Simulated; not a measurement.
# C5H8: geometry optimisation, by script

A script is to give a geometry optimisation; the system is C5H8. SMILES: CC(=C)C=C.

Program: an electronic-structure code, driven from Python. Level of theory: r2SCAN/6-31G*. These are calculated values, not measurements.

### Step 1. The system

Bond lengths: C1–C2 1.505 Å, C2–C3 1.343 Å, C2–C4 1.455 Å, C4–C5 1.339 Å, C1–H6 1.096 Å, C1–H7 1.095 Å, C1–H8 1.095 Å, C3–H9 1.086 Å, C3–H10 1.086 Å, C4–H11 1.090 Å, C5–H12 1.084 Å, C5–H13 1.086 Å. Angles (14 of 18 angles, heavy atoms first): C1–C2–C3 120.6°, C1–C2–C4 119.5°, C3–C2–C4 119.8°, C2–C4–C5 126.2°, C2–C1–H6 111.9°, C2–C1–H7 110.8°, C2–C1–H8 110.8°, C2–C3–H9 121.4°, C2–C3–H10 122.2°, C2–C4–H11 116.4°, C5–C4–H11 117.4°, C4–C5–H12 123.0°, C4–C5–H13 120.2°, H6–C1–H7 107.2°.

Input file c5h8.xyz:

```xyz
13

C     1.09850   -0.72610   -0.58720
C     0.32980    0.40540    0.04070
C     0.92110    1.58920    0.27260
C    -1.06670    0.21200    0.39860
C    -1.77960   -0.90830    0.22570
H     2.13510   -0.44520   -0.80500
H     1.13170   -1.59180    0.08310
H     0.63920   -1.02890   -1.53440
H     1.96200    1.76130    0.01560
H     0.39070    2.42210    0.72400
H    -1.57470    1.06420    0.84980
H    -1.36600   -1.80900   -0.21370
H    -2.82120   -0.94480    0.53020
```

### Step 2. The code

File opt.py:

```python
"""Relax the C5H8 molecule."""

import itertools
import warnings

import dft as az
from ase.data import atomic_numbers, covalent_radii
import numpy as np


def main() -> None:
    warnings.simplefilter("ignore", az.DeckWarning)

    c5h8 = az.Crystal.molecule_from_extxyz("c5h8.xyz")

    base = c5h8.calculation()
    base = base.basis(gaussian="6-31G*").functional("r2scan")
    symbols = [site.symbol for site in c5h8.cartesian_sites]
    start = np.array([site.position_ang for site in c5h8.cartesian_sites], dtype=float)
    def progress(event):
        if event["event"] == "relax_step":
            row = event["data"]
            print(f"step {row['step']:3d}  E = {row['lagrangian_ev']:.6f} eV  largest force component {row['allowed_force_max_ev_ang']:.4f} eV/A")


    r = base.relax(force_tolerance=0.005, max_steps=100).session().plan().execute(on_event=progress).report
    end = np.array(r["positions_ang"])

    print("reference energy %16.6f eV" % r["reference_energy_ev"])
    print("total energy     %16.6f eV" % r["free_energy_ev"])
    print("occupied orbitals outside the frozen core (up, down):", r["n_occupied"], " frozen:", r["n_frozen"], " virtual:", r["n_virtual"])

    # pairs closer than 1.2 times the sum of covalent radii, before or after
    radius = [covalent_radii[atomic_numbers[s]] for s in symbols]
    span = lambda where, i, j: np.linalg.norm(where[i] - where[j])
    bonded = [(i, j) for i, j in itertools.combinations(range(len(symbols)), 2) if min(span(start, i, j), span(end, i, j)) < 1.2 * (radius[i] + radius[j])]
    print("pair        before    after (A)")
    for i, j in bonded:
        print(f"{symbols[i]}{i}-{symbols[j]}{j}".ljust(10), f"{span(start, i, j):8.4f} {span(end, i, j):8.4f}")


if __name__ == "__main__":
    main()
```

### Step 3. Running it

Run with:

```sh
python opt.py
```

Without the output at hand: what should come out? Wanted: total energy; dipole moment; moves of the relaxation; energy gained; last largest force component.

**Answer**, as computed:

```
                    quantity          value
                total energy  -5310.8958 eV
               dipole moment         0.26 D
     moves of the relaxation              5
               energy gained       0.013 eV
last largest force component    0.0009 eV/Å
```

After 5 moves the largest shift is 0.039 Å. Against the measured dipole moment of C5H8, 0.252 D (NIST CCCBDB Release 22 (SRD 101), experimental dipoles), the calculated 0.26 D is off by +4.6 %. The end point is the stationary point reached from this start; no frequency run checks that it is a minimum, and the basis set is modest.

**Sources of the measured values.**

NIST CCCBDB Release 22 (SRD 101), experimental dipoles reports, for the gas of C5H8: dipole moment 0.252 D.

Timing: two timed runs behind this (inputs of 13 atoms) took 49 s of wall time each, on one thread of Arm Neoverse V1. The hosts were shared, so the times are rough. The program was a development build.
